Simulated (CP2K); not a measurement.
# C4H6 (Bicyclo[1.1.0]butane): BLYP-D3(BJ)/DZVP-MOLOPT-SR-GTH (core potential)

What is the vertical ionisation energy of C4H6 (Bicyclo[1.1.0]butane) at BLYP-D3(BJ)/DZVP-MOLOPT-SR-GTH (core potential)? 

The results are computed with CP2K 2026.2.

1 further run of the same task is left out (set aside as unsound or not needed).

**Experimental background.**

NIST CCCBDB quotes, for the gas: dipole moment 0.68 D.

The results are compared with them further down.

**1. The system as given**

C4H6: 10 atoms, total charge 0, spin state singlet. SMILES: `C1C2CC12`. Geometry: relaxed at PBE0-D4/def2-TZVP.

Bond lengths: C1–C2 1.489 Å, C2–C3 1.489 Å, C1–C4 1.489 Å, C2–C4 1.478 Å, C3–C4 1.489 Å, C1–H5 1.086 Å, C1–H6 1.091 Å, C2–H7 1.078 Å, C3–H8 1.091 Å, C3–H9 1.086 Å, C4–H10 1.078 Å. Some angles: C1–C2–C3 98.3°, C1–C2–C4 60.3°, C3–C2–C4 60.3°, C2–C1–C4 59.5°, C2–C3–C4 59.5°, C1–C4–C2 60.3°, C1–C4–C3 98.3°, C2–C4–C3 60.3°, C1–C2–H7 130.1°, C3–C2–H7 130.1°.

**2. The energy at BLYP-D3(BJ)/DZVP-MOLOPT-SR-GTH (core potential)**

run.inp

```
&GLOBAL
 PROJECT_NAME run
 RUN_TYPE ENERGY
 PRINT_LEVEL MEDIUM
&END GLOBAL

&FORCE_EVAL
 METHOD QUICKSTEP
 &DFT
  BASIS_SET_FILE_NAME BASIS_MOLOPT
  POTENTIAL_FILE_NAME GTH_POTENTIALS
  &QS
   METHOD GPW
   EPS_DEFAULT 1.0E-10
  &END QS
  &MGRID
   CUTOFF 400
   REL_CUTOFF 50
   NGRIDS 4
  &END MGRID
  &POISSON
   PERIODIC NONE
   POISSON_SOLVER MULTIPOLE
  &END POISSON
  &SCF
   SCF_GUESS ATOMIC
   EPS_SCF 1.0E-06
   MAX_SCF 40
   &OT
    MINIMIZER CG
    PRECONDITIONER FULL_SINGLE_INVERSE
   &END OT
   &OUTER_SCF
    EPS_SCF 1.0E-06
    MAX_SCF 10
   &END OUTER_SCF
  &END SCF
  &XC
   &XC_FUNCTIONAL BLYP
   &END XC_FUNCTIONAL
   &VDW_POTENTIAL
    POTENTIAL_TYPE PAIR_POTENTIAL
    &PAIR_POTENTIAL
     TYPE DFTD3(BJ)
     PARAMETER_FILE_NAME dftd3.dat
     REFERENCE_FUNCTIONAL BLYP
     R_CUTOFF 15
    &END PAIR_POTENTIAL
   &END VDW_POTENTIAL
  &END XC
  &PRINT
   &MOMENTS
    PERIODIC F
    REFERENCE COM
    MAX_MOMENT 1
   &END MOMENTS
   &MO_CUBES
    NLUMO 3
    NHOMO -1
    WRITE_CUBE F
   &END MO_CUBES
   &HIRSHFELD OFF
   &END HIRSHFELD
  &END PRINT
 &END DFT
 &SUBSYS
  &CELL
   ABC 9.7 10.1 10.4
   PERIODIC NONE
  &END CELL
  &COORD
   C     -0.500360     0.926240    -0.506260
   C     -0.480080    -0.553570    -0.339790
   C      0.234320    -0.614330     0.965540
   C      0.762290     0.222750    -0.147350
   H     -0.581140     1.306650    -1.520300
   H     -0.999060     1.537560     0.247130
   H     -0.700790    -1.335320    -1.047900
   H     -0.206710    -0.123920     1.834450
   H      0.771970    -1.530770     1.190450
   H      1.699560     0.164700    -0.675970
  &END COORD
  &TOPOLOGY
   &CENTER_COORDINATES
   &END CENTER_COORDINATES
  &END TOPOLOGY
  &KIND C
   BASIS_SET DZVP-MOLOPT-SR-GTH-q4
   POTENTIAL GTH-BLYP-q4
  &END KIND
  &KIND H
   BASIS_SET DZVP-MOLOPT-SR-GTH-q1
   POTENTIAL GTH-BLYP-q1
  &END KIND
 &END SUBSYS
&END FORCE_EVAL
```

Started as:

```sh
OMP_NUM_THREADS=1 cp2k.psmp -i run.inp > run.out 2>&1
```

Standard output:

```text
CP2K| version string:                                       CP2K version 2026.2
[...]
 GLOBAL| Method name                                                        CP2K
[...]
 GLOBAL| Run type                                                         ENERGY
[...]
 DFT| Spin restricted Kohn-Sham (RKS) calculation                            RKS
 DFT| Multiplicity                                                             1
[...]
 DFT| Charge                                                                   0
[...]
 FUNCTIONAL| BECKE88:
 FUNCTIONAL| LYP:
[...]
 QS| Method:                                                                 GPW
[...]
 QS| Density cutoff [a.u.]:                                                200.0
[...]
 QS| Relative density cutoff [a.u.]:                                        25.0
[...]
                             - Atoms:                                         10
[...]
                             - Spherical basis functions:                     82
[...]
 Number of electrons:                                                         22
[...]
     1 OT CG       0.80E-01    0.7     0.18007632       -23.6901410212 -2.37E+01
[...]
    24 OT CG       0.14E+00    0.7     0.00000094       -26.1350483929 -1.86E-10
  *** SCF run converged in    24 steps ***
[...]
  Overlap energy of the core charge distribution:               0.00000224599842
  Self energy of the core charge distribution:                -61.86679998416575
  Core Hamiltonian energy:                                     20.01152247216591
  Hartree energy:                                              24.79852080111745
  Exchange-correlation energy:                                 -9.06554785080462
  Dispersion energy:                                           -0.01274607723254
  Total energy:                                               -26.13504839292114
[...]
                     Mulliken Population Analysis
 #  Atom  Element  Kind  Atomic population                           Net charge
       1     C        1          4.141321                             -0.141321
       2     C        1          4.006190                             -0.006190
       3     C        1          4.141151                             -0.141151
       4     C        1          4.005933                             -0.005933
       5     H        2          0.943135                              0.056865
       6     H        2          0.951450                              0.048550
       7     H        2          0.958236                              0.041764
       8     H        2          0.951500                              0.048500
       9     H        2          0.942991                              0.057009
      10     H        2          0.958093                              0.041907
 # Total charge                             22.000000                  0.000000
[...]
  Dipole moment [Debye]
    X=  0.2778958E+00 Y= -0.3220527E+00 Z= -0.4699438E+00  Total=      0.6338700
[...]
 HOMO - LUMO gap [eV] :    7.425633
 ENERGY| Total FORCE_EVAL ( QS ) energy [hartree]            -26.135048392921139
[...]
```

Wall time 29 s (1 thread of Arm Neoverse V2, shared host); peak memory 0.8 GiB.

**3. The doublet cation**

molecule.xyz

```xyz
10

C     -0.500360     0.926240    -0.506260
C     -0.480080    -0.553570    -0.339790
C      0.234320    -0.614330     0.965540
C      0.762290     0.222750    -0.147350
H     -0.581140     1.306650    -1.520300
H     -0.999060     1.537560     0.247130
H     -0.700790    -1.335320    -1.047900
H     -0.206710    -0.123920     1.834450
H      0.771970    -1.530770     1.190450
H      1.699560     0.164700    -0.675970
```

Changes to run.inp since step 2:

```diff
@@ -11,2 +11,5 @@
   POTENTIAL_FILE_NAME GTH_POTENTIALS
+  CHARGE 1
+  MULTIPLICITY 2
+  UKS T
   &QS
@@ -27,5 +30,5 @@
    EPS_SCF 1.0E-06
-   MAX_SCF 40
-   &OT
-    MINIMIZER CG
+   MAX_SCF 50
+   &OT ON
+    MINIMIZER DIIS
     PRECONDITIONER FULL_SINGLE_INVERSE
@@ -34,3 +37,3 @@
     EPS_SCF 1.0E-06
-    MAX_SCF 10
+    MAX_SCF 5
    &END OUTER_SCF
@@ -57,3 +60,3 @@
    &MO_CUBES
-    NLUMO 3
+    NLUMO 1
     NHOMO -1
@@ -67,18 +70,8 @@
   &CELL
-   ABC 9.7 10.1 10.4
+   ABC [angstrom] 9.7 10.1 10.4
    PERIODIC NONE
   &END CELL
-  &COORD
-   C     -0.500360     0.926240    -0.506260
-   C     -0.480080    -0.553570    -0.339790
-   C      0.234320    -0.614330     0.965540
-   C      0.762290     0.222750    -0.147350
-   H     -0.581140     1.306650    -1.520300
-   H     -0.999060     1.537560     0.247130
-   H     -0.700790    -1.335320    -1.047900
-   H     -0.206710    -0.123920     1.834450
-   H      0.771970    -1.530770     1.190450
-   H      1.699560     0.164700    -0.675970
-  &END COORD
   &TOPOLOGY
+   COORD_FILE_NAME molecule.xyz
+   COORD_FILE_FORMAT XYZ
    &CENTER_COORDINATES
```

Started as:

```sh
OMP_NUM_THREADS=1 cp2k.psmp -i run.inp > run.out 2>&1
```

Standard output (excerpt; [...] marks lines left out):

```text
CP2K| version string:                                       CP2K version 2026.2
[...]
 GLOBAL| Method name                                                        CP2K
[...]
 GLOBAL| Run type                                                         ENERGY
[...]
 DFT| Spin unrestricted (spin-polarized) Kohn-Sham calculation               UKS
 DFT| Multiplicity                                                             2
[...]
 DFT| Charge                                                                   1
[...]
 FUNCTIONAL| BECKE88:
 FUNCTIONAL| LYP:
[...]
 QS| Method:                                                                 GPW
[...]
 QS| Density cutoff [a.u.]:                                                200.0
[...]
 QS| Relative density cutoff [a.u.]:                                        25.0
[...]
                             - Atoms:                                         10
[...]
                             - Spherical basis functions:                     82
[...]
 Number of electrons:                                                         11
[...]
     1 OT DIIS     0.80E-01    1.4     0.09506368       -23.3519092559 -2.34E+01
[...]
    50 OT DIIS     0.80E-01    1.5     0.00000098       -25.8064591388 -6.68E-10
  *** SCF run converged in    50 steps ***
[...]
  Overlap energy of the core charge distribution:               0.00000224599842
  Self energy of the core charge distribution:                -61.86679998416575
  Core Hamiltonian energy:                                     19.64053818111067
  Hartree energy:                                              25.16799730611000
  Exchange-correlation energy:                                 -8.73545081063104
  Dispersion energy:                                           -0.01274607723254
  Total energy:                                               -25.80645913881025
[...]
                     Mulliken Population Analysis
 #  Atom  Element  Kind  Atomic population (alpha,beta) Net charge  Spin moment
       1     C        1         1.981653     1.984312     0.034035    -0.002658
       2     C        1         2.128338     1.701738     0.169925     0.426600
       3     C        1         1.981546     1.984223     0.034230    -0.002677
[...]
  Dipole moment [Debye]
    X=  0.1568018E+00 Y= -0.1825989E+00 Z= -0.2674573E+00  Total=      0.3598091
[...]
 HOMO - LUMO gap [eV] :    2.229343
 ENERGY| Total FORCE_EVAL ( QS ) energy [hartree]            -25.806459138810251
[...]
```

Run time: 77 s. Hardware: 1 thread of Arm Neoverse V2, shared host; peak memory 1 GiB.

**4. Results**

Level: BLYP-D3(BJ)/DZVP-MOLOPT-SR-GTH (core potential).

```
                                          quantity          value
                        singlet C4H6: total energy   -26.13505 Eh
                       singlet C4H6: dipole moment         0.63 D
                         singlet C4H6: HOMO energy       -5.55 eV
                         singlet C4H6: LUMO energy        1.88 eV
                       singlet C4H6: HOMO–LUMO gap        7.43 eV
                   singlet C4H6: dispersion energy  -33.46 kJ/mol
                      doublet cation: total energy   -25.80646 Eh
doublet cation: HOMO energy (highest over α and β)      -13.70 eV
 doublet cation: LUMO energy (lowest over α and β)      -12.31 eV
                 doublet cation: dispersion energy  -33.46 kJ/mol
                              doublet cation: ⟨S²⟩          0.757
vertical ionisation energy (to the doublet cation)       8.941 eV
```

**Reading.** The vertical ionisation energy comes to 8.94 eV (863 kJ/mol). The negative HOMO energy of the first species, 5.55 eV, lies 3.39 eV below that difference. At BLYP-D3(BJ)/DZVP-MOLOPT-SR-GTH: The measured dipole moment is 0.68 D (NIST CCCBDB); the computed value is 0.05 D (7 %) too low.
